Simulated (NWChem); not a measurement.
# BP86/def2-TZVP run of C2H6 (ethane)

Aim: the vertical ionisation energy of C2H6 (ethane) at BP86/def2-TZVP, from 2 runs. 

The calculation is run with NWChem 7.3.0.

5 further runs of the same task are left out: 4 that didn't finish, 1 set aside as unsound or not needed.

**What is known from experiment.**

Gas-phase NMR on pure $^{13}$C-enriched ethane at room temperature, extrapolated to zero density, gives absolute isotropic shieldings for $^{13}$C$_2$H$_6$ of $180.775 \pm 0.002$ ppm for carbon and $29.889 \pm 0.002$ ppm for hydrogen [1]. Both rest on adopted shieldings of liquid TMS, $186.37$ and $32.815$ ppm [1], so the absolute carbon scale is less certain than the quoted error suggests. The spin–spin couplings are $^1J(\mathrm{C,H}) = 124.98 \pm 0.03$ Hz, $^1J(\mathrm{C,C}) = 35.00 \pm 0.02$ Hz, $^2J(\mathrm{C,H}) = -4.79 \pm 0.02$ Hz and $^3J(\mathrm{H,H}) = 8.08 \pm 0.02$ Hz [1]. The last is an average over internal rotation, to be compared with a weighted mean of gauche and trans couplings. Earlier measurements quoted in the same paper differ from these couplings by up to about $0.6$ Hz [1].

The infrared bands come from ethane formed within ices, not from the gas. The CH$_3$ rock lies at $822$ cm$^{-1}$ in a UV-irradiated CH$_3$OH:CH$_4$ ice at 30 K [2]. In an ice grown from C$_2$H$_2$, CO and H on gold at 10 K, bands at $1371$ and $2882$ cm$^{-1}$ are assigned to $\nu_6$ and $\nu_5$ [3]. Ethane produced from acetic acid in xenon at 10 K absorbs at $2880$ and $2973$ cm$^{-1}$ [4]; the lower band agrees with the $\nu_5$ position to $2$ cm$^{-1}$. Against a static calculation at the equilibrium geometry, vibrational averaging lowers both shieldings, while the C–H stretching bands fall roughly $100$ cm$^{-1}$ or more below harmonic values, mostly through anharmonicity and only by about $10$ cm$^{-1}$ through the surroundings.

Sources

[1] "Gas-Phase Studies of NMR Shielding and Indirect Spin–Spin Coupling in 13C-Enriched Ethane and Ethylene" (2024, doi:10.3390/molecules29184460)
[2] "Formation rates of complex organics in UV irradiated CH3OH-rich ices I: Experiments" (2009, arXiv:0908.1169)
[3] "Formation of interstellar propanal and 1-propanol ice: a pathway involving solid-state CO hydrogenation" (2019, arXiv:1905.07801)
[4] "UV-photoprocessing of acetic acid (CH3COOH)-bearing interstellar ice analogs" (2023, arXiv:2312.01845)

The runs below aren't set against these values.

**1. Starting point**

C2H6: 8 atoms, total charge 0, spin state singlet. SMILES: `CC`. Geometry: relaxed at PBE0-D4/def2-TZVP.

Bond lengths: C1–C2 1.519 Å, C1–H3 1.093 Å, C1–H4 1.093 Å, C1–H5 1.093 Å, C2–H6 1.093 Å, C2–H7 1.093 Å, C2–H8 1.093 Å. Some angles: C1–C2–H6 111.4°, C1–C2–H7 111.4°, C1–C2–H8 111.4°, C2–C1–H3 111.4°, C2–C1–H4 111.4°, C2–C1–H5 111.4°, H6–C2–H7 107.5°, H6–C2–H8 107.5°, H7–C2–H8 107.5°, H3–C1–H4 107.5°.

**2. A single-point energy at BP86/def2-TZVP**

struct.nw

```
START struct
TITLE "C2H6 BP86"
memory stack 880 mb heap 220 mb global 1100 mb
charge 0

GEOMETRY units angstrom noautosym nocenter noautoz
 C     -0.326800     0.132200    -0.672500
 C      0.326800    -0.132200     0.672500
 H      0.070500    -0.529600    -1.445900
 H     -1.407100    -0.025700    -0.629000
 H     -0.158600     1.160200    -1.002400
 H     -0.070400     0.529600     1.445900
 H      1.407100     0.025600     0.628900
 H      0.158500    -1.160100     1.002500
END

BASIS spherical bse
 * library def2-TZVP
END

DFT
 xc becke88 perdew86
 grid lebedev 50 8
 convergence energy 1e-08
 iterations 100
 mulliken
 noprint "final vectors analysis"
END

TASK dft energy
```

On the command line:

```bash
$ nwchem struct.nw > struct.out
```

Log (excerpt; [...] marks lines left out):

```text
[...]
          Wavefunction type:  closed shell.
          No. of atoms     :     8
          No. of electrons :    18
[...]
          Charge           :     0
          Spin multiplicity:     1
[...]
          AO basis - number of functions:    98
[...]
              XC Information
              --------------
                    Becke 1988 Exchange Functional  1.000
                Perdew 1981 Correlation Functional  1.000 local
                Perdew 1986 Correlation Functional  1.000 non-local
[...]
 d= 0,ls=0.0,diis     1    -79.8335631252 -1.22D+02  3.13D-03  2.86D-01     2.1
[...]
 d= 0,ls=0.0,diis     7    -79.8530036755 -5.80D-10  4.68D-08  5.70D-11    11.5
         Total DFT energy =      -79.853003675460
      One electron energy =     -189.510751464449
           Coulomb energy =       80.426313447497
    Exchange-Corr. energy =      -13.097098237516
 Nuclear repulsion energy =       42.328532579008
[...]
      Total Density - Mulliken Population Analysis
     ---------------------------------------------
    Atom       Charge   Shell Charges
 -----------   ------   -------------------------------------------------------
    1 C    6     6.33   0.86  1.12  0.52  0.64  0.14  1.35  1.22  0.43  0.01  0.04  0.00
    2 C    6     6.33   0.86  1.12  0.52  0.64  0.14  1.35  1.22  0.43  0.01  0.04  0.00
    3 H    1     0.89   0.28  0.49  0.10  0.02
    4 H    1     0.89   0.28  0.49  0.10  0.02
    5 H    1     0.89   0.28  0.49  0.10  0.02
    6 H    1     0.89   0.28  0.49  0.10  0.02
    7 H    1     0.89   0.28  0.49  0.10  0.02
    8 H    1     0.89   0.28  0.49  0.10  0.02
[...]
```

It took 12 s on 1 thread of Intel Xeon Platinum 8259CL at 2.50GHz (Skylake/Cascade Lake), shared host; peak memory 0.11 GiB.

**3. The doublet cation at the same level**

c2h6.nw

```
echo
start c2h6
title "C2H6 energy"
memory total 2200 mb
charge 1
geometry noautosym nocenter noautoz
C     -0.326800     0.132200    -0.672500
C      0.326800    -0.132200     0.672500
H      0.070500    -0.529600    -1.445900
H     -1.407100    -0.025700    -0.629000
H     -0.158600     1.160200    -1.002400
H     -0.070400     0.529600     1.445900
H      1.407100     0.025600     0.628900
H      0.158500    -1.160100     1.002500
end
basis spherical bse
* library def2-TZVP
end
dft
xc becke88 perdew86
mult 2
grid lebedev 50 8
convergence energy 1e-08
maxiter 100
mulliken
print low
end
task dft energy
```

On the command line:

```bash
$ nwchem c2h6.nw > c2h6.out
```

Log (excerpt; [...] marks lines left out):

```text
[...]
 d= 0,ls=0.0,diis     1    -79.3248753027 -1.22D+02  4.01D-03  2.47D-01     2.5
[...]
 d= 0,ls=0.5,diis    67    -79.4125018556 -4.25D-09  9.38D-07  3.04D-05   137.1
[...]
         Total DFT energy =      -79.412501864666
      One electron energy =     -184.178244491540
           Coulomb energy =       75.187350446681
    Exchange-Corr. energy =      -12.750140398816
 Nuclear repulsion energy =       42.328532579008
[...]
      Total Density - Mulliken Population Analysis
     ---------------------------------------------
    Atom       Charge   Shell Charges
 -----------   ------   -------------------------------------------------------
    1 C    6     6.28   0.86  1.11  0.54  0.69  0.11  1.33  1.25  0.34  0.01  0.03  0.00
    2 C    6     6.28   0.86  1.11  0.54  0.69  0.11  1.33  1.25  0.34  0.01  0.03  0.00
    3 H    1     0.73   0.25  0.42  0.03  0.02
    4 H    1     0.78   0.27  0.45  0.04  0.02
    5 H    1     0.71   0.25  0.41  0.03  0.02
    6 H    1     0.73   0.25  0.42  0.03  0.02
    7 H    1     0.78   0.27  0.45  0.04  0.02
    8 H    1     0.71   0.25  0.41  0.03  0.02
[...]
      <S2> =      0.7519 (Exact =     0.7500)
[...]
```

It took 2.3 min on 1 thread of Intel Xeon Platinum 8259CL at 2.50GHz (Skylake/Cascade Lake), shared host; peak memory 0.11 GiB.

**4. Results**

At BP86/def2-TZVP:

| quantity | value |
| --- | --- |
| singlet C2H6: total energy | -79.85300 Eh |
| singlet C2H6: dipole moment | 0.00 D |
| doublet cation: total energy | -79.41250 Eh |
| doublet cation: ⟨S²⟩ | 0.752 |
| vertical ionisation energy (to the doublet cation) | 11.987 eV |

In words: The vertical ionisation energy comes to 11.99 eV (1157 kJ/mol).
